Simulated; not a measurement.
Rock-salt LiCl, relaxed (plane waves) with several semilocal functionals. Each gives its own volume and its own bulk modulus:

| level | V0 (Å³/atom) | bulk modulus B0 (GPa) | ln V0 | ln B0 |
|---|---|---|---|---|
| LDA | 15.293 | 40.86 | 2.7274 | 3.7102 |
| r²SCAN | 16.703 | 34.75 | 2.8156 | 3.5482 |
| PBE | 17.078 | 31.79 | 2.8378 | 3.4592 |

Q: Fit a straight line to ln B0 against ln V0. What does it predict for PBEsol, whose volume is 16.235 Å³/atom?

A: With x = ln V0 and y = ln B0: means 2.79360 and 3.57253; Σ(Δx Δy) = -0.01466, Σ(Δx²) = 0.006820, so the slope is -2.15. At x = 2.7872 the line gives y = 3.57253 + (-2.15) × (2.7872 − 2.79360) = 3.5863, or 36.10 GPa. The run with PBEsol gives 35.08 GPa, -2.8 % from the line. The rows used scatter about it by up to 2.3 %, while the largest value lies 29 % above the smallest. For comparison, PBE's own equation of state has B′ = 4.3, the slope −d ln B/d ln V at a fixed functional; the two needn't agree, since functionals also differ at one volume.

Measured: 38.7 GPa (measured, 0 K value with the zero-point phonon effect removed, our sources range from 37.3 to 38.7; as tabulated in Mejia-Rodriguez and Trickey (2018), arXiv:1807.09216).

The program's density-functional and Hartree–Fock values are scalar-relativistic unless marked +SOC, with PAW data made under PBE.

The program is a code for electronic structure.
